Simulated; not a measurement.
**AlSi (quartet): correlated methods under varied settings at distance Si1–Al2 = 8.318 Å**

What do other methods and options give for AlSi (quartet) at this geometry, and how long do they take?

The runs use an electronic-structure code, Gaussian basis; the settings change from run to run.

23 further runs of the same task are left out: 19 that didn't finish, 4 set aside as unsound or not needed.

## Step 1: What is computed

The geometry derives from a PBE0/def2-TZVP stationary point (not a proven minimum). One bond is set to the value named and the two fragments are kept rigid.

2 atoms, charge 0, spin multiplicity 4.

Atoms are counted from 1 here; the program's logs count them from 0.

No contacts short enough for the rule that draws bonds.

## Step 2: CASSCF(7,5)/cc-pVDZ

Input file in.yaml:

```yaml
crystal:
  periodic: [false, false, false]
  atoms:
    - {symbol: Si, position_ang: [0.000000, 0.000000, 0.000000]}
    - {symbol: Al, position_ang: [0.000000, 0.000000, 8.318000]}
basis:
  gaussian: {orbitals: cc-pVDZ, point_charges: [{charge: 1.00, position_ang: [4.525, 0.190, 0.092]}]}
magnetization: {spin_polarized: false, initial_magnetization: 3}
correlation: {active_space: {window: {electrons: 7, orbitals: 5}}}
accuracy: high
output: {forces: true}
```

Run with:

```
dft run in.yaml --threads 1 --pin off --events-out ev --progress --plain --max-ram 2393MiB
```

Output:

```text
Functional definition: HF
  name "HF"
  cite "Fock, Z. Phys. 61, 126 (1930) doi:10.1007/BF01340294"
  parent pbe
  exchange = exact_x
  correlation = 0
602 factors; integrals over basis functions are off by at most 2.8e-9 eV
mean field evaluation 1: about -14439.6930 eV, gradient 7.3e0 eV
mean field evaluation 2: about -14439.6986 eV, gradient 7.3e0 eV
mean field evaluation 4: about -14439.7984 eV, gradient 6.1e0 eV
mean field evaluation 8: about -14439.8359 eV, gradient 5.7e0 eV
mean field evaluation 16: about -14441.6962 eV, gradient 3.1e-1 eV
mean field evaluation 32: about -14441.4271 eV, gradient 4.1e0 eV
mean field evaluation 64: about -14441.7007 eV, gradient 1.3e-1 eV
mean field evaluation 96: about -14441.6684 eV, gradient 4.6e-1 eV
mean field evaluation 128: about -14441.7035 eV, gradient 2.8e-2 eV
mean field evaluation 160: about -14441.6751 eV, gradient 9.5e-2 eV
mean field evaluation 192: about -14441.6974 eV, gradient 3.2e-1 eV
mean field evaluation 224: about -14441.7033 eV, gradient 3.0e-3 eV
mean field evaluation 256: about -14440.0777 eV, gradient 3.2e-3 eV
mean field evaluation 288: about -14440.0777 eV, gradient 1.4e-7 eV
mean field -14441.70328142 eV, -530.7228066541 hartree, gradient 1.5e-8 eV, S^2 3.750000; 16 other end points of the search recorded, 0 dependent functions left out
reference -14441.70328142 eV, -530.7228066541 hartree; 15, 12 occupied and 21, 24 virtual orbitals, 602 factors
state -14441.70414548 eV, -530.7228384076 hartree
the calculation of the forces begins
Total energy: -14441.70414548 eV, -530.7228384076 hartree
Atom 0 at     0.000000     0.000000     0.000000 Å, force     0.105606     0.004434     0.004716 eV/Å
Atom 1 at     0.000000     0.000000     8.318000 Å, force     0.004496     0.000189    -0.010742 eV/Å
Dipole moment:    -0.188823    -0.007928     0.062641 e Å
```

It took 6.5 s on 1 thread of Arm Neoverse V1, shared host.

From the report: 10 determinants; active occupations 2.00, 2.00, 1.00, 1.00, 1.00.

## Step 3: HF/STO-3G

Input file in.yaml:

```yaml
crystal:
  periodic: [false, false, false]
  atoms:
    - {symbol: Si, position_ang: [0.000000, 0.000000, 0.000000]}
    - {symbol: Al, position_ang: [0.000000, 0.000000, 8.318000]}
basis:
  gaussian: {orbitals: STO-3G}
magnetization: {spin_polarized: false, initial_magnetization: 3}
hamiltonian: {xc: hf}
output: {forces: true, orbitals: {seedname: orbitals}}
```

Launched as before.

Output (excerpt; [...] marks lines left out):

```text
Functional definition: HF
  name "HF"
  cite "Fock, Z. Phys. 61, 126 (1930) doi:10.1007/BF01340294"
  parent pbe
[...]
178 factors; integrals over basis functions are off by at most 1.5e-6 eV
[...]
mean field -14267.59903593 eV, -524.3245936443 hartree, gradient 2.2e-6 eV, S^2 3.750000; 6 other end points of the search recorded, 0 dependent functions left out
[...]
reference -14267.59903593 eV, -524.3245936443 hartree; 15, 12 occupied and 3, 6 virtual orbitals, 178 factors
Total energy: -14267.59903593 eV, -524.3245936443 hartree
Atom 0 at     0.000000     0.000000     0.000000 Å, force     0.000000     0.000000     0.000398 eV/Å
Atom 1 at     0.000000     0.000000     8.318000 Å, force    -0.000000    -0.000000    -0.000398 eV/Å
Dipole moment:     0.000000    -0.000000     0.000974 e Å
```

Run time: 0.33 s. Hardware: 1 thread of Arm Neoverse V1, shared host.

## Step 4: CCSDT/6-31G

Input file in.yaml:

```yaml
crystal:
  periodic: [false, false, false]
  atoms:
    - {symbol: Si, position_ang: [0.000000, 0.000000, 0.000000]}
    - {symbol: Al, position_ang: [0.000000, 0.000000, 8.318000]}
basis:
  gaussian: {orbitals: 6-31G}
magnetization: {spin_polarized: true, initial_magnetization: 3}
hamiltonian: {xc: {name: PBE}}
correlation: {method: ccsdt, electrons: outside_noble_gas}
scf: {omitted_lower_state_checks: [cluster_reference]}
```

The command is unchanged.

Output (excerpt; [...] marks lines left out):

```text
Functional definition: PBE
  name "PBE"
  cite "Perdew, Burke & Ernzerhof, Phys. Rev. Lett. 77, 3865 (1996) doi:10.1103/PhysRevLett.77.3865"
  parent pbe
[...]
465 factors; integrals over basis functions are off by at most 6.2e-8 eV
[...]
mean field -14460.36037152 eV, -531.4084420692 hartree, gradient 1.6e-10 eV, S^2 3.750021; 14 other end points of the search recorded, 0 dependent functions left out
10 core orbitals not correlated: weight in the atoms' cores, before any rotation towards them, 1.000 or more for the frozen orbitals, at most 0.000 for the correlated occupied ones
reference -14439.84620078 eV, -530.6545601992 hartree; 5, 2 occupied and 11, 14 virtual orbitals, 465 factors
second order -0.94970623 eV of doubles, -0.48499203 eV of singles
cycle   1  -1.69943895 eV  change   -4.5e-1 eV  update   1.1e-1
[...]
cycle  49  -2.09823194 eV  change    3.2e-8 eV  update   6.5e-7
WARN: these amplitudes may be one of several solutions (largest doubles amplitude 0.13, level shift 1.32 eV)
Total energy: -14441.94443272 eV, -530.7316688008 hartree
Checks for a lower state left out: cluster_reference
```

Run time: 21 s. Hardware: 1 thread of Arm Neoverse V1, shared host.

From the report: ⟨S²⟩ of the determinant 3.750 (pure quartet: 3.75); correlation -2.0982 eV; T1 0.117; largest double amplitude 0.13. The orbitals are Kohn-Sham ones, so correlation energy and T1 don't compare with those on Hartree-Fock orbitals. The report flags that the cluster equations may have other roots.

## Step 5: CCSD(T) on UHF/def2-SVPD

Input file in.yaml:

```yaml
crystal:
  periodic: [false, false, false]
  atoms:
    - {symbol: Si, position_ang: [0.000000, 0.000000, 0.000000]}
    - {symbol: Al, position_ang: [0.000000, 0.000000, 8.318000]}
basis:
  gaussian: {orbitals: def2-SVPD}
magnetization: {spin_polarized: true, initial_magnetization: 3}
correlation: {method: ccsd_t, electrons: outside_noble_gas}
scf: {lower_state_search: off}
```

The command is unchanged.

Output (excerpt; [...] marks lines left out):

```text
Functional definition: HF
  name "HF"
  cite "Fock, Z. Phys. 61, 126 (1930) doi:10.1007/BF01340294"
  parent pbe
[...]
442 factors; integrals over basis functions are off by at most 1.7e-4 eV
[...]
mean field -14436.86781986 eV, -530.5451067193 hartree, gradient 3.0e-6 eV, S^2 3.781458; 0 other end points of the search recorded, 0 dependent functions left out
10 core orbitals not correlated: weight in the atoms' cores, before any rotation towards them, 1.000 or more for the frozen orbitals, at most 0.000 for the correlated occupied ones
reference -14436.86781986 eV, -530.5451067193 hartree; 5, 2 occupied and 33, 36 virtual orbitals, 442 factors
second order -2.11333939 eV of doubles, -0.00000000 eV of singles
cycle   1  -2.73119203 eV  change   -6.2e-1 eV  update   8.5e-2
[...]
cycle  11  -3.07391048 eV  change    2.1e-7 eV  update   5.9e-6
perturbative correction -0.05766362 eV, -0.0021190988 hartree
Total energy: -14439.99939395 eV, -530.6601899447 hartree
Checks for a lower state left out: stability, starts, cluster_reference, orbital_swaps, neighbouring_geometries, increment
```

It took 0.6 s on 1 thread of Arm Neoverse V1, shared host.

From the report: ⟨S²⟩ of the determinant 3.781 (pure quartet: 3.75); correlation -3.1316 eV; T1 0.014; largest double amplitude 0.12.

## Step 6: NEVPT2(3,9)/cc-pVDZ

Input file in.yaml:

```yaml
crystal:
  periodic: [false, false, false]
  atoms:
    - {symbol: Si, position_ang: [0.000000, 0.000000, 0.000000]}
    - {symbol: Al, position_ang: [0.000000, 0.000000, 8.318000]}
basis:
  gaussian: {orbitals: cc-pVDZ}
magnetization: {spin_polarized: false, initial_magnetization: 3}
correlation: {method: sc_nevpt2, electrons: outside_noble_gas, active_space: {window: {electrons: 3, orbitals: 9}}}
output: {forces: true}
```

Same command.

Output (excerpt; [...] marks lines left out):

```text
Functional definition: HF
  name "HF"
  cite "Fock, Z. Phys. 61, 126 (1930) doi:10.1007/BF01340294"
  parent pbe
[...]
367 factors; integrals over basis functions are off by at most 9.6e-5 eV
[...]
mean field -14441.53694518 eV, -530.7166939100 hartree, gradient 5.2e-6 eV, S^2 3.750000; 24 other end points of the search recorded, 0 dependent functions left out
reference -14441.53694518 eV, -530.7166939100 hartree; 15, 12 occupied and 21, 24 virtual orbitals, 367 factors
state -14441.71981300 eV, -530.7234141783 hartree
state -14441.71981300 eV, -530.7234141783 hartree; corrected -14443.87029241 eV, -530.8024428391 hartree
[...]
Total energy: -14443.87029241 eV, -530.8024428391 hartree
Atom 0 at     0.000000     0.000000     0.000000 Å, force    -0.000000     0.000000     0.002210 eV/Å
Atom 1 at     0.000000     0.000000     8.318000 Å, force     0.000000    -0.000000    -0.002210 eV/Å
Dipole moment:    -0.000000     0.000000     0.006023 e Å
```

Run time: 19 s. Hardware: 1 thread of Arm Neoverse V1, shared host.

From the report: 25 determinants; active occupations 1.00, 0.99, 0.99, 0.00, 0.00, 0.00, 0.00, 0.00, 0.00.

## Step 7: CASSCF(5,4)/6-31G*

Input file in.yaml:

```yaml
crystal:
  periodic: [false, false, false]
  atoms:
    - {symbol: Si, position_ang: [0.000000, 0.000000, 0.000000]}
    - {symbol: Al, position_ang: [0.000000, 0.000000, 8.318000]}
basis:
  gaussian: {orbitals: "6-31G*"}
magnetization: {spin_polarized: false, initial_magnetization: 3}
correlation: {active_space: {window: {electrons: 5, orbitals: 4}}}
```

Same command.

Output (excerpt; [...] marks lines left out):

```text
Functional definition: HF
  name "HF"
  cite "Fock, Z. Phys. 61, 126 (1930) doi:10.1007/BF01340294"
  parent pbe
[...]
330 factors; integrals over basis functions are off by at most 8.3e-5 eV
[...]
mean field -14440.64870979 eV, -530.6840518616 hartree, gradient 2.8e-6 eV, S^2 3.750000; 24 other end points of the search recorded, 0 dependent functions left out
reference -14440.64870979 eV, -530.6840518616 hartree; 15, 12 occupied and 23, 26 virtual orbitals, 330 factors
state -14440.64870979 eV, -530.6840518616 hartree
Total energy: -14440.64870979 eV, -530.6840518616 hartree
```

Wall time 4.9 s (1 thread of Arm Neoverse V1, shared host).

From the report: 4 determinants; active occupations 2.00, 1.00, 1.00, 1.00. With so small a space the active step adds no correlation: the energy is the mean field's.

## Step 8: MRCISD+Q(3,7)/def2-SVP

Input file in.yaml:

```yaml
crystal:
  periodic: [false, false, false]
  atoms:
    - {symbol: Si, position_ang: [0.000000, 0.000000, 0.000000]}
    - {symbol: Al, position_ang: [0.000000, 0.000000, 8.318000]}
basis:
  gaussian: {orbitals: def2-SVP}
magnetization: {spin_polarized: false, initial_magnetization: 3}
correlation: {method: fic_mrcisd_q, electrons: outside_noble_gas, active_space: {window: {electrons: 3, orbitals: 7}, states: [{multiplicity: 4, weights: [1, 1]}], root: 0}}
```

Same command.

Output (excerpt; [...] marks lines left out):

```text
Functional definition: HF
  name "HF"
  cite "Fock, Z. Phys. 61, 126 (1930) doi:10.1007/BF01340294"
  parent pbe
[...]
454 factors; integrals over basis functions are off by at most 2.7e-8 eV
[...]
mean field -14436.64239837 eV, -530.5368226323 hartree, gradient 1.9e-6 eV, S^2 3.750000; 24 other end points of the search recorded, 0 dependent functions left out
reference -14436.64239837 eV, -530.5368226323 hartree; 15, 12 occupied and 21, 24 virtual orbitals, 454 factors
state -14436.74449042 eV, -530.5405744462 hartree
state -14436.73990597 eV, -530.5404059706 hartree
contracted CI cycle   1: correlation 0.00000000 eV, 0.0000000000 hartree, residual 9.06e0 eV
contracted CI cycle   2: correlation -2.62082166 eV, -0.0963134194 hartree, residual 1.74e0 eV
contracted CI cycle   3: correlation -2.73989649 eV, -0.1006893387 hartree, residual 5.38e-1 eV
contracted CI cycle   4: correlation -2.75096778 eV, -0.1010962013 hartree, residual 1.14e-1 eV
[...]
contracted CI cycle   3: correlation -2.82472230 eV, -0.1038066300 hartree, residual 5.98e-1 eV
contracted CI cycle   4: correlation -2.83871826 eV, -0.1043209718 hartree, residual 1.04e-1 eV
contracted CI cycle   5: correlation -2.83906928 eV, -0.1043338716 hartree, residual 1.70e-2 eV
contracted CI cycle   6: correlation -2.83907809 eV, -0.1043341954 hartree, residual 3.07e-3 eV
contracted CI cycle   7: correlation -2.83907839 eV, -0.1043342064 hartree, residual 5.94e-4 eV
contracted CI cycle   8: correlation -2.83907840 eV, -0.1043342069 hartree, residual 2.03e-4 eV
state -14436.63907773 eV, -530.5367006012 hartree; corrected -14439.78790964 eV, -530.6524180395 hartree
state -14436.74449042 eV, -530.5405744462 hartree; corrected -14439.79462936 eV, -530.6526649848 hartree
state -14436.73990597 eV, -530.5404059706 hartree; corrected -14439.79080508 eV, -530.6525244449 hartree
[...]
WARN: part of the search for orbitals was left unfinished (see `second_try_failure`), so a lower minimum may have been missed
Total energy: -14439.79462936 eV, -530.6526649848 hartree
```

It took 55 s on 1 thread of Arm Neoverse V1, shared host.

From the report: 16 determinants; active occupations (of the averaged states) 1.00, 1.00, 0.50, 0.50, 0.00, 0.00, 0.00. The report marks this result as in doubt.

## Step 9: CCSD(T) on ROHF/cc-pVDZ

Input file in.yaml:

```yaml
crystal:
  periodic: [false, false, false]
  atoms:
    - {symbol: Si, position_ang: [0.000000, 0.000000, 0.000000]}
    - {symbol: Al, position_ang: [0.000000, 0.000000, 8.318000]}
basis:
  gaussian: {orbitals: cc-pVDZ}
magnetization: {spin_polarized: false, initial_magnetization: 3}
correlation: {method: ccsd_t, electrons: all}
scf: {omitted_lower_state_checks: [cluster_reference]}
output: {forces: true}
```

Same command.

Output (excerpt; [...] marks lines left out):

```text
Functional definition: HF
  name "HF"
  cite "Fock, Z. Phys. 61, 126 (1930) doi:10.1007/BF01340294"
  parent pbe
[...]
367 factors; integrals over basis functions are off by at most 9.6e-5 eV
[...]
mean field -14441.53694518 eV, -530.7166939100 hartree, gradient 5.2e-6 eV, S^2 3.750000; 24 other end points of the search recorded, 0 dependent functions left out
reference -14441.53694518 eV, -530.7166939100 hartree; 15, 12 occupied and 21, 24 virtual orbitals, 367 factors
second order -2.38727696 eV of doubles, -0.11223239 eV of singles
cycle   1  -3.14212983 eV  change   -6.4e-1 eV  update   8.2e-2
[...]
cycle   4  -3.45282601 eV  change  -9.5e-10 eV  update   1.1e-9
perturbative correction -0.06022620 eV, -0.0022132719 hartree
[...]
Total energy: -14445.04999738 eV, -530.8457961973 hartree
Atom 0 at     0.000000     0.000000     0.000000 Å, force     0.000000     0.000000     0.002062 eV/Å
Atom 1 at     0.000000     0.000000     8.318000 Å, force    -0.000000     0.000000    -0.002062 eV/Å
Dipole moment:     0.000000    -0.000000     0.005679 e Å
Checks for a lower state left out: cluster_reference
```

Wall time 13 s (1 thread of Arm Neoverse V1, shared host).

From the report: correlation -3.5131 eV; T1 0.012; largest double amplitude 0.11.

## Step 10: All runs side by side

Where basis and cores are those of an earlier FCI/cc-pVDZ run (-14444.8187 eV), and the state is the same kind, the miss against it is given. † marks a result that the program doubts.

```csv
level,correlated,functions,energy (eV),from FCI (meV),time
"CASSCF(7,5)/cc-pVDZ (beside a point charge)",,36,-14441.7041,,6.5 s
HF/STO-3G,,18,-14267.5990,,0.33 s
CCSDT/6-31G (on PBE orbitals) †,outside noble gas,26,-14441.9444,,21 s
CCSD(T) on UHF/def2-SVPD,outside noble gas,48,-14439.9994,,0.6 s
"NEVPT2(3,9)/cc-pVDZ",outside noble gas,36,-14443.8703,948.4,19 s
"CASSCF(5,4)/6-31G*",,38,-14440.6487,,4.9 s
"MRCISD+Q(3,7)/def2-SVP (lowest root of an average) †",outside noble gas,36,-14439.7946,,55 s
CCSD(T) on ROHF/cc-pVDZ,all,36,-14445.0500,,13 s
```

## Step 11: Results

| quantity | value |
| --- | --- |
| runs | 8 |
| quickest | HF/STO-3G, 0.33 s |
| slowest | MRCISD+Q(3,7)/def2-SVP (lowest root of an average) †, 55 s |

What this shows: Total energies in different bases, with other cores or another treatment of relativity can't be set against each other. MRCISD+Q(3,7)/def2-SVP (lowest root of an average) † took 165 times as long as HF/STO-3G; the jobs differ in more than the method.
